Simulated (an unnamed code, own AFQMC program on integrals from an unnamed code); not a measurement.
# BSiH₃ (singlet): quantum Monte Carlo beside coupled cluster at scale of all distances = 1.509, cc-pVDZ, part 2 of 2

unnamed code, Gaussian basis, and an in-house AFQMC program on its integrals; all values are calculated; cc-pVDZ, frozen cores. The steps go on from the part before.

## 13. CCSD(T) on UHF

in.yaml reads:

```yaml
crystal:
  periodic: [false, false, false]
  atoms:
    - {symbol: Si, position_ang: [-0.772888, -0.006681, 0.000652]}
    - {symbol: B, position_ang: [2.439004, 0.021084, -0.002058]}
    - {symbol: H, position_ang: [-1.559756, 2.101909, 0.004415]}
    - {symbol: H, position_ang: [-1.530763, -1.073626, 1.831657]}
    - {symbol: H, position_ang: [-1.533901, -1.068258, -1.832171]}
basis:
  gaussian: {orbitals: cc-pVDZ}
magnetization: {spin_polarized: true, initial_magnetization: 0}
correlation: {method: ccsd_t, electrons: outside_noble_gas, hamiltonian_folder: ham}
```

Launch:

```console
$ dft run in.yaml --threads 1 --pin off --events-out ev --progress --plain --max-ram 1382MiB
```

Output, shortened:

```text
Functional definition: HF
  name "HF"
  cite "Fock, Z. Phys. 61, 126 (1930) doi:10.1007/BF01340294"
  parent pbe
[...]
444 factors; integrals over basis functions are off by at most 1.6e-3 eV
[...]
mean field -8570.24965309 eV, -314.9508656274 hartree, gradient 3.4e-6 eV, S^2 1.619862; 32 other end points of the search recorded, 0 dependent functions left out
determinant -8570.24965309 eV, -314.9508656274 hartree, with singles and doubles -8575.62175107 eV, -315.1482865867 hartree
determinant -8570.03012236 eV, -314.9427980216 hartree, with singles and doubles -8575.61230844 eV, -315.1479395763 hartree
determinant -8569.87559773 eV, -314.9371193461 hartree, with singles and doubles -8575.47233371 eV, -315.1427956001 hartree
determinant -8569.87039078 eV, -314.9369279945 hartree, with singles and doubles -8575.14156500 eV, -315.1306400739 hartree
[...]
determinant -8569.77475267 eV, -314.9334133586 hartree, with singles and doubles -8575.68558200 eV, -315.1506323300 hartree
determinant -8568.88053883 eV, -314.9005516061 hartree, with singles and doubles -8575.74646591 eV, -315.1528697723 hartree
6 core orbitals not correlated: weight in the atoms' cores, before any rotation towards them, 1.000 or more for the frozen orbitals, at most 0.000 for the correlated occupied ones
reference -8570.24965309 eV, -314.9508656274 hartree; 5, 5 occupied and 36, 36 virtual orbitals, 444 factors
second order -3.19482194 eV of doubles, -0.00000000 eV of singles
cycle   1  -5.42976545 eV  change    5.7e-6 eV  update   4.9e-6
[...]
cycle   4  -5.42974235 eV  change    3.2e-6 eV  update   9.9e-7
perturbative correction -0.26470055 eV, -0.0097275658 hartree
WARN: the results are in doubt because among natural orbitals full CI differs from the method by -0.239 eV
Total energy: -8575.94409599 eV, -315.1601325440 hartree
In doubt: among natural orbitals full CI differs from the method by -0.239 eV
```

It took 13 s on 1 thread of Intel Xeon 6975P-C (Granite Rapids), shared host.

From the report: ⟨S²⟩ of the determinant 1.620 (pure singlet: 0.00); correlation -5.6944 eV; T1 0.103; largest double amplitude 0.11. The determinant is far from a pure spin state, so its energy mixes those of several spin states (harmless only where they are near-degenerate, as at dissociation). Mind the lines of doubt at the end of the log.

This run also writes the integrals to the folder ham.

## 14. CCSDT(Q) on UHF

Edit in.yaml of step 13 so:

```diff
@@ -11,2 +11,2 @@
 magnetization: {spin_polarized: true, initial_magnetization: 0}
-correlation: {method: ccsd_t, electrons: outside_noble_gas, hamiltonian_folder: ham}
+correlation: {method: ccsdt_q, electrons: outside_noble_gas}
```

The command is unchanged.

Output, shortened:

```text
Functional definition: HF
  name "HF"
  cite "Fock, Z. Phys. 61, 126 (1930) doi:10.1007/BF01340294"
  parent pbe
[...]
870 factors; integrals over basis functions are off by at most 1.1e-7 eV
[...]
mean field -8570.24966667 eV, -314.9508661262 hartree, gradient 3.2e-6 eV, S^2 1.619865; 34 other end points of the search recorded, 0 dependent functions left out
determinant -8570.24966667 eV, -314.9508661262 hartree, with singles and doubles -8575.62179121 eV, -315.1482880616 hartree
determinant -8570.03015869 eV, -314.9427993567 hartree, with singles and doubles -8575.61233300 eV, -315.1479404791 hartree
determinant -8569.87562921 eV, -314.9371205031 hartree, with singles and doubles -8575.47236246 eV, -315.1427966565 hartree
determinant -8569.87042210 eV, -314.9369291455 hartree, with singles and doubles -8575.14162034 eV, -315.1306421079 hartree
[...]
determinant -8569.77477255 eV, -314.9334140893 hartree, with singles and doubles -8575.62026001 eV, -315.1482317913 hartree
determinant -8569.77477255 eV, -314.9334140893 hartree, with singles and doubles -8575.68562020 eV, -315.1506337340 hartree
determinant -8568.88054456 eV, -314.9005518167 hartree, with singles and doubles -8575.74650276 eV, -315.1528711265 hartree
6 core orbitals not correlated: weight in the atoms' cores, before any rotation towards them, 1.000 or more for the frozen orbitals, at most 0.000 for the correlated occupied ones
reference -8570.24966667 eV, -314.9508661262 hartree; 5, 5 occupied and 36, 36 virtual orbitals, 870 factors
second order -3.19487694 eV of doubles, -0.00000000 eV of singles
cycle   1  -4.08932260 eV  change   -8.9e-1 eV  update   1.2e-1
[...]
cycle   6  -5.97338864 eV  change   -3.6e-7 eV  update   1.1e-7
perturbative correction -0.06977765 eV, -0.0025642814 hartree
Total energy: -8576.29283296 eV, -315.1729483912 hartree
```

It took 60 s on 1 thread of Intel Xeon 6975P-C (Granite Rapids), shared host; peak memory 0.53 GiB.

From the report: ⟨S²⟩ of the determinant 1.620 (pure singlet: 0.00); correlation -6.0432 eV; T1 0.144; largest double amplitude 0.30. The determinant is far from a pure spin state, so its energy mixes those of several spin states (harmless only where they are near-degenerate, as at dissociation).

## 15. Phaseless AFQMC, CISD trial on UHF

It reads the integrals that the CCSD(T) run on this determinant wrote.

Launch:

```console
$ afqmc ham --method phaseless --trial cisd --walkers 60 --populations 1 --least-time 40 --time-step 0.005 --steps-per-block 50 --equilibration-blocks 40 --max-blocks 300 --target-error 0.00076 --factor-cut 1e-05 --start spin_pure --seed 4167 --release-times 0.24,0.51,0.99,1.62,2.4 --release-step 0.03 --release-every 4 --taylor-order 6
```

Output:

```text
orbitals 41  electrons 5 5  factors 269 of 444
reference energy -314.95086563 Eh
CCSD correlation -0.19953828 Eh in 23 cycles, weight of the determinant in the CISD state 0.6193
energy of the start -315.081526 Eh
 block  time / (1/Eh)  mean weight  energy / Eh
     1     0.250  0.9998  -315.100136
     2     0.500  0.9990  -315.116624
     3     0.750  1.0004  -315.128269
     4     1.000  0.9980  -315.131657
     5     1.250  1.0007  -315.132953
     6     1.500  0.9991  -315.141123
     7     1.750  0.9999  -315.155751
     8     2.000  1.0018  -315.169711
     9     2.250  1.0000  -315.163312
    10     2.500  0.9980  -315.158916
    17     4.250  1.0008  -315.164375
    25     6.250  0.9977  -315.167734
    33     8.250  1.0001  -315.174733
    41    10.250  1.0000  -315.156221
    49    12.250  0.9997  -315.165525
    57    14.250  1.0001  -315.169024
    65    16.250  0.9999  -315.180530
    73    18.250  0.9982  -315.160273
    81    20.250  0.9989  -315.189829
    89    22.250  1.0010  -315.164212
    97    24.250  1.0014  -315.176544
   105    26.250  1.0005  -315.179078
   113    28.250  0.9994  -315.179773
   121    30.250  1.0026  -315.176972
   129    32.250  0.9998  -315.171773
   137    34.250  1.0003  -315.155754
   145    36.250  1.0015  -315.162067
   153    38.250  0.9984  -315.164200
   161    40.250  0.9988  -315.166906
   169    42.250  0.9995  -315.157335
   177    44.250  1.0022  -315.168057
   185    46.250  0.9987  -315.174887
   193    48.250  0.9994  -315.170171
   201    50.250  0.9981  -315.181913
   209    52.250  1.0005  -315.179891
   217    54.250  1.0020  -315.162974
   225    56.250  1.0001  -315.161294
   233    58.250  1.0006  -315.178278
   241    60.250  1.0018  -315.167123
   249    62.250  1.0000  -315.163293
   257    64.250  0.9988  -315.159692
   265    66.250  1.0002  -315.161389
   273    68.250  1.0005  -315.175902
   281    70.250  1.0010  -315.173824
   289    72.250  1.0003  -315.178478
   297    74.250  0.9981  -315.173653
   305    76.250  0.9981  -315.177794
   313    78.250  0.9998  -315.172419
   321    80.250  0.9993  -315.164398
   329    82.250  1.0008  -315.164848
   337    84.250  1.0020  -315.179521
blocks merged  error / Eh  count
     1  0.000495  300
     2  0.000630  150
     4  0.000824  75
     8  0.001018  37
    16  0.001168  18
    32  0.001530  9
released: time / (1/Eh)  energy / Eh  error  mean overlap
  0.24  -315.168382  0.001071  0.9958
  0.51  -315.169184  0.001202  1.0005
  0.99  -315.169369  0.001406  1.0025
  1.62  -315.170381  0.001433  0.9979
  2.40  -315.171444  0.003287  1.0165
energy -315.168060 +/- 0.001168 Eh
```

Energy -8576.1598 ± 0.0318 eV. Caveats: constraint bias not in the error; error above the target; large difference. The error still grows with block length (0.0277 to 0.0416 eV), so the bar may be too small.

## 16. Phaseless AFQMC, single-determinant trial on UHF

It reads the integrals that the CCSD(T) run on this determinant wrote.

Launch:

```console
$ afqmc ham --method phaseless --trial hf --walkers 120 --populations 1 --least-time 40 --time-step 0.005 --steps-per-block 20 --equilibration-blocks 160 --max-blocks 600 --target-error 0.00228 --factor-cut 1e-05 --start spin_pure --seed 2541 --taylor-order 6
```

Output:

```text
orbitals 41  electrons 5 5  factors 269 of 444
reference energy -314.95086563 Eh
CCSD correlation -0.19953828 Eh in 23 cycles, weight of the determinant in the CISD state 0.6193
energy of the start -314.977280 Eh
 block  time / (1/Eh)  mean weight  energy / Eh
     1     0.100  0.9988  -314.998707
     2     0.200  1.0012  -315.018661
     3     0.300  1.0008  -315.036050
     4     0.400  0.9999  -315.045446
     5     0.500  1.0016  -315.059200
     6     0.600  1.0011  -315.068330
     7     0.700  0.9992  -315.076576
     8     0.800  1.0000  -315.087755
     9     0.900  1.0001  -315.096399
    10     1.000  0.9999  -315.104810
    15     1.500  1.0010  -315.136352
    29     2.900  1.0024  -315.157565
    43     4.300  1.0000  -315.171686
    57     5.700  1.0004  -315.151073
    71     7.100  1.0015  -315.183049
    85     8.500  1.0010  -315.161692
    99     9.900  0.9999  -315.158278
   113    11.300  0.9992  -315.173178
   127    12.700  0.9980  -315.171879
   141    14.100  1.0002  -315.158365
   155    15.500  1.0002  -315.166519
   169    16.900  1.0003  -315.170621
   183    18.300  0.9996  -315.162741
   197    19.700  1.0000  -315.155812
   211    21.100  1.0006  -315.167520
   225    22.500  1.0010  -315.168491
   239    23.900  1.0009  -315.154518
   253    25.300  0.9997  -315.171033
   267    26.700  1.0009  -315.168212
   281    28.100  0.9977  -315.171513
   295    29.500  1.0009  -315.156665
   309    30.900  0.9998  -315.180148
   323    32.300  1.0009  -315.186423
   337    33.700  1.0001  -315.190294
   351    35.100  1.0007  -315.172980
   365    36.500  0.9973  -315.189703
   379    37.900  1.0000  -315.172470
   393    39.300  0.9999  -315.149232
   407    40.700  0.9993  -315.171058
   421    42.100  0.9993  -315.162745
   435    43.500  0.9993  -315.153046
   449    44.900  1.0004  -315.165764
   463    46.300  1.0004  -315.148890
   477    47.700  0.9994  -315.169174
   491    49.100  1.0010  -315.167573
   505    50.500  0.9995  -315.185855
   519    51.900  0.9999  -315.179464
   533    53.300  0.9972  -315.151100
   547    54.700  1.0017  -315.172975
blocks merged  error / Eh  count
     1  0.000591  400
     2  0.000783  200
     4  0.001033  100
     8  0.001364  50
    16  0.001702  25
    32  0.002190  12
energy -315.168128 +/- 0.001702 Eh
```

Hardware: 1 thread of Intel Xeon 6975P-C (Granite Rapids), shared host.

Energy -8576.1617 ± 0.0463 eV. Caveats: constraint bias not in the error; large difference. The error still grows with block length (0.0371 to 0.0596 eV), so the bar may be too small.

## 17. All levels side by side

On the RHF determinant, counted from CCSDT(Q) (a yardstick, not exact):

```
                                                             level  energy (eV)  from CCSDT(Q) (kJ/mol)  statistical error (kJ/mol)
                                                                HF   -8568.8805                  +718.3                                     
                                                               MP2   -8573.8204                  +241.7                                     
                                                              CCSD   -8575.7461                   +55.9                                     
                                                           CCSD(T)   -8576.1667                   +15.3                                     
                                                          CCSDT(Q)   -8576.3250                     0.0                                     
               Phaseless AFQMC, CISD trial, step 0.005, 60 walkers   -8576.0780                   +23.8                         2.4
Phaseless AFQMC, single-determinant trial, step 0.005, 120 walkers   -8576.0044                   +30.9                        11.1
```

On the UHF determinant, counted from CCSDT(Q) (a yardstick, not exact):

```
                                                             level  energy (eV)  from CCSDT(Q) (kJ/mol)  statistical error (kJ/mol)
                                                                HF   -8570.2497                  +583.1                                     
                                                               MP2   -8573.4445                  +274.8                                     
                                                              CCSD   -8575.6794                   +59.2                                     
                                                           CCSD(T)   -8575.9441                   +33.6                                     
                                                          CCSDT(Q)   -8576.2928                     0.0                                     
               Phaseless AFQMC, CISD trial, step 0.005, 60 walkers   -8576.1598                   +12.8                         3.1
Phaseless AFQMC, single-determinant trial, step 0.005, 120 walkers   -8576.1617                   +12.7                         4.5
```

The functionals' totals stand on their own zeros and serve differences with other points: PBE -8585.997 eV; r2SCAN -8589.593 eV; PBE0 -8586.318 eV; B3LYP -8591.855 eV; wB97M-V -8589.345 eV; B2PLYP -8586.180 eV.

## 18. Results

The summary covers parts 1 to 2.

| quantity | value |
| --- | --- |
| CCSD(T) on RHF from CCSDT(Q) | +15.3 kJ/mol |
| Phaseless AFQMC, CISD trial on RHF from CCSDT(Q) | +23.8 ± 2.4 kJ/mol |
| Phaseless AFQMC, single-determinant trial on RHF from CCSDT(Q) | +30.9 ± 11.1 kJ/mol |
| CCSD(T) on UHF from CCSDT(Q) | +33.6 kJ/mol |
| Phaseless AFQMC, CISD trial on UHF from CCSDT(Q) | +12.8 ± 3.1 kJ/mol |
| Phaseless AFQMC, single-determinant trial on UHF from CCSDT(Q) | +12.7 ± 4.5 kJ/mol |

What this shows: On RHF the phaseless walk with the CISD trial lies +23.8 kJ/mol from CCSDT(Q), 10 times its error bar. On UHF the phaseless walk with the CISD trial lies +12.8 kJ/mol from CCSDT(Q), 4 times its error bar. Error bars are statistical and leave out the constraint, the time step and what remains of the start.
